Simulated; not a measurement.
**NH3 (singlet): one geometry, many settings at scale of all distances = 1.326**

Aim: run NH3 (singlet) at one geometry under a spread of methods and options, and see what each costs and gives.

Method: the settings change from run to run; program: unnamed code, Gaussian basis.

14 further runs of the same task are left out: 3 for a known fault of the program, 9 that didn't finish, 2 set aside as unsound or not needed.

### Step 1. The system

The geometry derives from a PBE0/def2-TZVP stationary point (not a proven minimum). All distances are scaled together.

4 atoms, charge 0, spin multiplicity 1.

Atoms are counted from 1 here; the program's logs count them from 0.

No contacts short enough for the rule that draws bonds.

### Step 2. CISDTQ/6-31G

in.yaml

```yaml
crystal:
  periodic: [false, false, false]
  atoms:
    - {symbol: N, position_ang: [0.000459, -0.000094, -0.088416]}
    - {symbol: H, position_ang: [1.244495, 0.017176, 0.416010]}
    - {symbol: H, position_ang: [-0.639928, 1.071687, 0.405100]}
    - {symbol: H, position_ang: [-0.610947, -1.087553, 0.407552]}
basis:
  gaussian: {orbitals: 6-31G}
correlation: {active_space: {ras: {orbitals: [4, 0, 10], electrons: 8, max_holes: 4, max_particles: 4}, fixed_orbitals: true}}
accuracy: high
scf: {lower_state_search: full}
output: {forces: true}
```

Command:

```console
$ dft run in.yaml --threads 1 --pin off --events-out ev --progress --plain --max-ram 2393MiB
```

Standard output:

```text
Functional definition: HF
  name "HF"
  cite "Fock, Z. Phys. 61, 126 (1930) doi:10.1007/BF01340294"
  parent pbe
  exchange = exact_x
  correlation = 0
351 factors; integrals over basis functions are off by at most 1.2e-8 eV
mean field evaluation 1: about -1522.9013 eV, gradient 1.9e1 eV
mean field evaluation 2: about -1522.9007 eV, gradient 1.9e1 eV
mean field evaluation 4: about -1523.8826 eV, gradient 1.1e0 eV
mean field evaluation 8: about -1523.8934 eV, gradient 5.1e-4 eV
mean field -1523.89340727 eV, -56.0020497851 hartree, gradient 3.7e-8 eV, S^2 0.000000; 0 other end points of the search recorded, 0 dependent functions left out
reference -1523.89340727 eV, -56.0020497851 hartree; 5, 5 occupied and 10, 10 virtual orbitals, 351 factors
state -1528.61602389 eV, -56.1756027449 hartree
the calculation of the forces begins
mean field evaluation 16: about -1523.8934 eV, gradient 3.7e-8 eV
Total energy: -1528.61602389 eV, -56.1756027449 hartree
Atom 0 at     0.000459    -0.000094    -0.088416 Å, force    -0.016237     0.003333     3.127292 eV/Å
Atom 1 at     1.244495     0.017176     0.416010 Å, force    -4.447255    -0.060900    -1.065491 eV/Å
Atom 2 at    -0.639928     1.071687     0.405100 Å, force     2.283503    -3.827391    -1.026522 eV/Å
Atom 3 at    -0.610947    -1.087553     0.407552 Å, force     2.179989     3.884958    -1.035280 eV/Å
Dipole moment:    -0.001993     0.000409     0.383821 e Å
```

Run time: 0.66 s. Hardware: 1 thread of Arm Neoverse V1, shared host.

From the report: 68,449 determinants.

### Step 3. CCSD/x2c-TZVPPall

in.yaml

```yaml
crystal:
  periodic: [false, false, false]
  atoms:
    - {symbol: N, position_ang: [0.000459, -0.000094, -0.088416]}
    - {symbol: H, position_ang: [1.244495, 0.017176, 0.416010]}
    - {symbol: H, position_ang: [-0.639928, 1.071687, 0.405100]}
    - {symbol: H, position_ang: [-0.610947, -1.087553, 0.407552]}
basis:
  gaussian: {orbitals: x2c-TZVPPall}
magnetization: {spin_polarized: false}
hamiltonian: {xc: {name: r2SCAN}}
correlation: {method: ccsd, electrons: valence, diis_vectors: 4}
scf: {lower_state_search: off}
```

The command is unchanged.

Standard output (excerpt; [...] marks lines left out):

```text
Functional definition: r2SCAN
  name "r2SCAN"
  cite "Furness, Kaplan, Ning, Perdew & Sun, J. Phys. Chem. Lett. 11, 8208 (2020) doi:10.1021/acs.jpclett.0c02405"
  cite "Furness, Kaplan, Ning, Perdew & Sun, J. Phys. Chem. Lett. 11, 9248 (2020) doi:10.1021/acs.jpclett.0c03077"
  parent r2scan
[...]
422 factors; integrals over basis functions are off by at most 8.9e-4 eV
[...]
mean field -1535.84117494 eV, -56.4411221484 hartree, gradient 3.1e-7 eV, S^2 0.000000; 0 other end points of the search recorded, 0 dependent functions left out
1 core orbitals not correlated: weight in the atoms' cores, before any rotation towards them, 1.000 or more for the frozen orbitals, at most 0.000 for the correlated occupied ones
reference -1525.81728210 eV, -56.0727508812 hartree; 4, 4 occupied and 68, 68 virtual orbitals, 422 factors
second order -7.37033745 eV of doubles, -0.20412572 eV of singles
cycle   1  -7.29660713 eV  change    2.7e-1 eV  update   7.8e-2
[...]
cycle  11  -7.68333801 eV  change    3.3e-6 eV  update   4.6e-6
Total energy: -1533.50062012 eV, -56.3551083452 hartree
Relativity: scalar
Checks for a lower state left out: stability, starts, cluster_reference, orbital_swaps, neighbouring_geometries, increment
```

It took 1.2 s on 1 thread of Arm Neoverse V1, shared host.

From the report: correlation -7.6833 eV; T1 0.010; largest double amplitude 0.06. The orbitals are Kohn-Sham ones, so correlation energy and T1 don't compare with those on Hartree-Fock orbitals.

### Step 4. NEVPT2(6,7)/def2-SVP

in.yaml

```yaml
crystal:
  periodic: [false, false, false]
  atoms:
    - {symbol: N, position_ang: [0.000459, -0.000094, -0.088416]}
    - {symbol: H, position_ang: [1.244495, 0.017176, 0.416010]}
    - {symbol: H, position_ang: [-0.639928, 1.071687, 0.405100]}
    - {symbol: H, position_ang: [-0.610947, -1.087553, 0.407552]}
basis:
  gaussian: {orbitals: def2-SVP}
correlation: {method: sc_nevpt2, electrons: outside_noble_gas, active_space: {window: {electrons: 6, orbitals: 7}}}
output: {forces: true}
```

Same command.

Standard output (excerpt; [...] marks lines left out):

```text
Functional definition: HF
  name "HF"
  cite "Fock, Z. Phys. 61, 126 (1930) doi:10.1007/BF01340294"
  parent pbe
[...]
305 factors; integrals over basis functions are off by at most 7.1e-4 eV
[...]
mean field -1523.40836063 eV, -55.9842246498 hartree, gradient 3.0e-6 eV, S^2 0.000000; 0 other end points of the search recorded, 0 dependent functions left out
reference -1523.40836063 eV, -55.9842246498 hartree; 5, 5 occupied and 24, 24 virtual orbitals, 305 factors
state -1526.76095963 eV, -56.1074303905 hartree
state -1526.76095963 eV, -56.1074303905 hartree; corrected -1529.37545945 eV, -56.2035114867 hartree
[...]
WARN: the results are in doubt because close orbitals or states may skew the forces
Total energy: -1529.37545945 eV, -56.2035114867 hartree
Atom 0 at     0.000459    -0.000094    -0.088416 Å, force    -0.017897     0.003698     3.468385 eV/Å
Atom 1 at     1.244495     0.017176     0.416010 Å, force    -4.943843    -0.067698    -1.181792 eV/Å
Atom 2 at    -0.639928     1.071687     0.405100 Å, force     2.538406    -4.254682    -1.138428 eV/Å
Atom 3 at    -0.610947    -1.087553     0.407552 Å, force     2.423335     4.318681    -1.148164 eV/Å
Dipole moment:    -0.001582     0.000325     0.304700 e Å
In doubt: close orbitals or states may skew the forces
```

It took 1.6 s on 1 thread of Arm Neoverse V1, shared host.

From the report: 625 determinants; active occupations 1.94, 1.93, 1.93, 0.07, 0.06, 0.06, 0.00. Mind the lines of doubt at the end of the log.

### Step 5. CASSCF(6,3)/6-31G

Edit in.yaml of step 4 so:

```diff
@@ -8,4 +8,3 @@
 basis:
-  gaussian: {orbitals: def2-SVP}
-correlation: {method: sc_nevpt2, electrons: outside_noble_gas, active_space: {window: {electrons: 6, orbitals: 7}}}
-output: {forces: true}
+  gaussian: {orbitals: 6-31G}
+correlation: {active_space: {window: {electrons: 6, orbitals: 3}}}
```

Launched as before.

Standard output:

```text
Functional definition: HF
  name "HF"
  cite "Fock, Z. Phys. 61, 126 (1930) doi:10.1007/BF01340294"
  parent pbe
  exchange = exact_x
  correlation = 0
228 factors; integrals over basis functions are off by at most 2.6e-4 eV
mean field evaluation 1: about -1522.9013 eV, gradient 1.9e1 eV
mean field evaluation 2: about -1522.9006 eV, gradient 1.9e1 eV
mean field evaluation 4: about -1523.8826 eV, gradient 1.1e0 eV
mean field evaluation 8: about -1523.8933 eV, gradient 5.1e-4 eV
mean field -1523.89333329 eV, -56.0020470663 hartree, gradient 2.5e-6 eV, S^2 0.000000; 0 other end points of the search recorded, 0 dependent functions left out
reference -1523.89333329 eV, -56.0020470663 hartree; 5, 5 occupied and 10, 10 virtual orbitals, 228 factors
state -1523.89333329 eV, -56.0020470663 hartree
Total energy: -1523.89333329 eV, -56.0020470663 hartree
```

Run time: 0.09 s. Hardware: 1 thread of Arm Neoverse V1, shared host.

From the report: 1 determinant; active occupations 2.00, 2.00, 2.00. With so small a space the active step adds no correlation: the energy is the mean field's.

### Step 6. CCSD/6-31G

Edit in.yaml of step 5 so:

```diff
@@ -8,3 +8,5 @@
 basis:
-  gaussian: {orbitals: 6-31G}
-correlation: {active_space: {window: {electrons: 6, orbitals: 3}}}
+  gaussian: {orbitals: 6-31G, point_charges: [{charge: -0.50, position_ang: [4.462, 0.474, 0.094]}]}
+magnetization: {spin_polarized: true, initial_magnetization: 0}
+hamiltonian: {xc: {name: PBE}}
+correlation: {method: ccsd, electrons: outside_noble_gas}
```

Launched as before.

Standard output (excerpt; [...] marks lines left out):

```text
Functional definition: PBE
  name "PBE"
  cite "Perdew, Burke & Ernzerhof, Phys. Rev. Lett. 77, 3865 (1996) doi:10.1103/PhysRevLett.77.3865"
  parent pbe
[...]
228 factors; integrals over basis functions are off by at most 2.6e-4 eV
[...]
mean field -1533.11529460 eV, -56.3409478936 hartree, gradient 2.7e-6 eV, S^2 0.000000; 1 other end points of the search recorded, 0 dependent functions left out
1 core orbitals not correlated: weight in the atoms' cores, before any rotation towards them, 1.000 or more for the frozen orbitals, at most 0.000 for the correlated occupied ones
reference -1523.69574055 eV, -55.9947856672 hartree; 4, 4 occupied and 10, 10 virtual orbitals, 228 factors
second order -4.29833240 eV of doubles, -0.19889474 eV of singles
cycle   1  -4.47734201 eV  change    7.8e-3 eV  update   7.3e-2
[...]
cycle  10  -4.83586350 eV  change   -2.2e-6 eV  update   4.2e-6
Total energy: -1528.53160406 eV, -56.1725003731 hartree
```

It took 0.45 s on 1 thread of Arm Neoverse V1, shared host.

From the report: ⟨S²⟩ of the determinant 0.000 (pure singlet: 0.00); correlation -4.8359 eV; T1 0.014; largest double amplitude 0.09. The orbitals are Kohn-Sham ones, so correlation energy and T1 don't compare with those on Hartree-Fock orbitals.

### Step 7. CISD/def2-mTZVP

in.yaml

```yaml
crystal:
  periodic: [false, false, false]
  atoms:
    - {symbol: N, position_ang: [0.000459, -0.000094, -0.088416]}
    - {symbol: H, position_ang: [1.244495, 0.017176, 0.416010]}
    - {symbol: H, position_ang: [-0.639928, 1.071687, 0.405100]}
    - {symbol: H, position_ang: [-0.610947, -1.087553, 0.407552]}
basis:
  gaussian: {orbitals: def2-mTZVP}
correlation: {active_space: {ras: {orbitals: [4, 0, 23], electrons: 8, max_holes: 2, max_particles: 2}, fixed_orbitals: true}}
```

The command is unchanged.

Standard output:

```text
Functional definition: HF
  name "HF"
  cite "Fock, Z. Phys. 61, 126 (1930) doi:10.1007/BF01340294"
  parent pbe
  exchange = exact_x
  correlation = 0
264 factors; integrals over basis functions are off by at most 9.9e-4 eV
mean field evaluation 1: about -1523.5968 eV, gradient 2.3e1 eV
mean field evaluation 2: about -1523.5961 eV, gradient 2.3e1 eV
mean field evaluation 4: about -1524.9710 eV, gradient 1.6e0 eV
mean field evaluation 8: about -1524.9883 eV, gradient 1.3e-3 eV
mean field -1524.98828038 eV, -56.0422856297 hartree, gradient 2.5e-6 eV, S^2 0.000000; 0 other end points of the search recorded, 0 dependent functions left out
reference -1524.98828038 eV, -56.0422856297 hartree; 5, 5 occupied and 23, 23 virtual orbitals, 264 factors
state -1530.83510368 eV, -56.2571524229 hartree
Total energy: -1530.83510368 eV, -56.2571524229 hartree
```

Run time: 0.39 s. Hardware: 1 thread of Arm Neoverse V1, shared host.

From the report: 6,023 determinants.

### Step 8. BCCD(T)/def2-mTZVP

in.yaml

```yaml
crystal:
  periodic: [false, false, false]
  atoms:
    - {symbol: N, position_ang: [0.000459, -0.000094, -0.088416]}
    - {symbol: H, position_ang: [1.244495, 0.017176, 0.416010]}
    - {symbol: H, position_ang: [-0.639928, 1.071687, 0.405100]}
    - {symbol: H, position_ang: [-0.610947, -1.087553, 0.407552]}
basis:
  gaussian: {orbitals: def2-mTZVP, point_charges: [{charge: -0.50, position_ang: [4.109, -0.706, -0.897]}]}
magnetization: {spin_polarized: false}
hamiltonian: {xc: {name: B3LYP}}
correlation: {method: bccd_t, electrons: outside_noble_gas, diis_vectors: 4}
scf: {lower_state_search: off}
output: {forces: true}
```

The command is unchanged.

Standard output (excerpt; [...] marks lines left out):

```text
Functional definition: B3LYP
  name "B3LYP"
  cite "Stephens, Devlin, Chabalowski & Frisch, J. Phys. Chem. 98, 11623 (1994) doi:10.1021/j100096a001"
  cite "Becke, Phys. Rev. A 38, 3098 (1988) doi:10.1103/PhysRevA.38.3098"
  cite "Lee, Yang & Parr, Phys. Rev. B 37, 785 (1988) doi:10.1103/PhysRevB.37.785"
  cite "Vosko, Wilk & Nusair, Can. J. Phys. 58, 1200 (1980) doi:10.1139/p80-159"
[...]
264 factors; integrals over basis functions are off by at most 9.8e-4 eV
[...]
mean field -1535.91948615 eV, -56.4440000324 hartree, gradient 1.5e-6 eV, S^2 0.000000; 0 other end points of the search recorded, 0 dependent functions left out
1 core orbitals not correlated: weight in the atoms' cores, before any rotation towards them, 1.000 or more for the frozen orbitals, at most 0.000 for the correlated occupied ones
reference -1524.73156054 eV, -56.0328513497 hartree; 4, 4 occupied and 23, 23 virtual orbitals, 264 factors
second order -6.04321966 eV of doubles, -0.24853680 eV of singles
cycle   1  -6.10671554 eV  change    1.7e-1 eV  update   8.6e-2
[...]
cycle  12  -6.52219469 eV  change    2.9e-6 eV  update   2.3e-6
perturbative correction -0.24894225 eV, -0.0091484590 hartree
[...]
Total energy: -1531.50269748 eV, -56.2816860424 hartree
Atom 0 at     0.000459    -0.000094    -0.088416 Å, force     0.054329     0.023455     3.478002 eV/Å
Atom 1 at     1.244495     0.017176     0.416010 Å, force    -4.748627    -0.109147    -1.334636 eV/Å
Atom 2 at    -0.639928     1.071687     0.405100 Å, force     2.397345    -4.053633    -1.086904 eV/Å
Atom 3 at    -0.610947    -1.087553     0.407552 Å, force     2.316269     4.128117    -1.113790 eV/Å
Dipole moment:     0.085296    -0.008797     0.314098 e Å
Checks for a lower state left out: starts, cluster_reference, orbital_swaps, neighbouring_geometries, increment
```

It took 0.9 s on 1 thread of Arm Neoverse V1, shared host.

From the report: correlation -6.7711 eV; largest double amplitude 0.06.

### Step 9. CISDT/6-31G

in.yaml

```yaml
crystal:
  periodic: [false, false, false]
  atoms:
    - {symbol: N, position_ang: [0.000459, -0.000094, -0.088416]}
    - {symbol: H, position_ang: [1.244495, 0.017176, 0.416010]}
    - {symbol: H, position_ang: [-0.639928, 1.071687, 0.405100]}
    - {symbol: H, position_ang: [-0.610947, -1.087553, 0.407552]}
basis:
  gaussian: {orbitals: 6-31G}
correlation: {active_space: {ras: {orbitals: [4, 0, 10], electrons: 8, max_holes: 3, max_particles: 3}, fixed_orbitals: true}}
accuracy: high
```

Launched as before.

Standard output:

```text
Functional definition: HF
  name "HF"
  cite "Fock, Z. Phys. 61, 126 (1930) doi:10.1007/BF01340294"
  parent pbe
  exchange = exact_x
  correlation = 0
351 factors; integrals over basis functions are off by at most 1.2e-8 eV
mean field evaluation 1: about -1522.9013 eV, gradient 1.9e1 eV
mean field evaluation 2: about -1522.9007 eV, gradient 1.9e1 eV
mean field evaluation 4: about -1523.8826 eV, gradient 1.1e0 eV
mean field evaluation 8: about -1523.8934 eV, gradient 5.1e-4 eV
mean field -1523.89340727 eV, -56.0020497851 hartree, gradient 3.7e-8 eV, S^2 0.000000; 0 other end points of the search recorded, 0 dependent functions left out
reference -1523.89340727 eV, -56.0020497851 hartree; 5, 5 occupied and 10, 10 virtual orbitals, 351 factors
state -1528.29268317 eV, -56.1637201926 hartree
Total energy: -1528.29268317 eV, -56.1637201926 hartree
```

It took 0.39 s on 1 thread of Arm Neoverse V1, shared host.

From the report: 12,447 determinants.

### Step 10. BCCD(T) on RHF/6-31G

Edit in.yaml of step 9 so:

```diff
@@ -9,3 +9,4 @@
   gaussian: {orbitals: 6-31G}
-correlation: {active_space: {ras: {orbitals: [4, 0, 10], electrons: 8, max_holes: 3, max_particles: 3}, fixed_orbitals: true}}
+magnetization: {spin_polarized: false}
+correlation: {method: bccd_t, electrons: outside_noble_gas}
 accuracy: high
```

The command is unchanged.

Standard output (excerpt; [...] marks lines left out):

```text
Functional definition: HF
  name "HF"
  cite "Fock, Z. Phys. 61, 126 (1930) doi:10.1007/BF01340294"
  parent pbe
[...]
351 factors; integrals over basis functions are off by at most 1.2e-8 eV
[...]
mean field -1523.89340727 eV, -56.0020497851 hartree, gradient 3.7e-8 eV, S^2 0.000000; 0 other end points of the search recorded, 0 dependent functions left out
1 core orbitals not correlated: weight in the atoms' cores, before any rotation towards them, 1.000 or more for the frozen orbitals, at most 0.000 for the correlated occupied ones
reference -1523.89340727 eV, -56.0020497851 hartree; 4, 4 occupied and 10, 10 virtual orbitals, 351 factors
second order -4.05757237 eV of doubles, -0.00000000 eV of singles
cycle   1  -4.23377835 eV  change   -1.8e-1 eV  update   7.1e-2
[...]
cycle  24  -4.60019956 eV  change   1.7e-10 eV  update  1.6e-10
perturbative correction -0.12556220 eV, -0.0046143258 hartree
Total energy: -1528.61916903 eV, -56.1757183264 hartree
```

It took 0.24 s on 1 thread of Arm Neoverse V1, shared host.

From the report: correlation -4.7258 eV; largest double amplitude 0.09.

### Step 11. All runs side by side

Where basis and cores are those of an earlier FCI/6-31G run (-1528.6410 eV), and the state is the same kind, the miss against it is given. † marks a result that the program doubts.

```csv
level,correlated,functions,energy (eV),from FCI (meV),time
CISDTQ/6-31G,outside noble gas,15,-1528.6160,25.0,0.66 s
CCSD/x2c-TZVPPall (on r2SCAN orbitals),valence,73,-1533.5006,,1.2 s
"NEVPT2(6,7)/def2-SVP †",outside noble gas,29,-1529.3755,,1.6 s
"CASSCF(6,3)/6-31G",,15,-1523.8933,4747.7,0.09 s
"CCSD/6-31G (beside a point charge, on PBE orbitals)",outside noble gas,15,-1528.5316,,0.45 s
CISD/def2-mTZVP,valence,28,-1530.8351,,0.39 s
"BCCD(T)/def2-mTZVP (beside a point charge, on B3LYP orbitals)",outside noble gas,28,-1531.5027,,0.9 s
CISDT/6-31G,outside noble gas,15,-1528.2927,348.3,0.39 s
BCCD(T) on RHF/6-31G,outside noble gas,15,-1528.6192,21.8,0.24 s
```

### Step 12. Results

| quantity | value |
| --- | --- |
| runs | 9 |
| quickest | CASSCF(6,3)/6-31G, 0.09 s |
| slowest | NEVPT2(6,7)/def2-SVP †, 1.6 s |

In words: Total energies in different bases, with other cores or another treatment of relativity can't be set against each other. NEVPT2(6,7)/def2-SVP † took 17 times as long as CASSCF(6,3)/6-31G; the jobs differ in more than the method. Among the correlated runs with a miss given, it spans +22 to +348 meV. Hartree-Fock, CASSCF and CASCI lack dynamic correlation by design.
